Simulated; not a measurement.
**Ladder of methods for the Born effective charge (magnitude) of 3C-SiC**

Reference value: 2.70 e (measured, temperature not stated, not corrected to a static lattice, magnitude; as tabulated in Wang et al. (1996), arXiv:mtrl-th/9510002).

```csv
level (code),value (e),cell (Å³/atom),difference (%)
LDA,2.73,10.14,+1.1
PBE,2.70,10.50,0.0
PBEsol,2.72,10.34,+0.7
r²SCAN,2.72,10.33,+0.7
```

With a margin of 3.0 % (twice that across the reference) picked here for doubts on the reference and the settings, and for temperature and zero-point motion, these levels can't be ranked. Within 10 %: LDA, PBE, PBEsol, r²SCAN.

The reference has no zero-point or thermal correction, while the calculations are for a static lattice, so the differences are not the levels' errors alone.  Each level is taken at its own relaxed cell. Cutoffs and k meshes differ between the levels. The program's density-functional and Hartree–Fock values are scalar-relativistic unless marked +SOC, with PAW data made under PBE.

Differences are worked out from the printed values.

The program is an electronic-structure code.
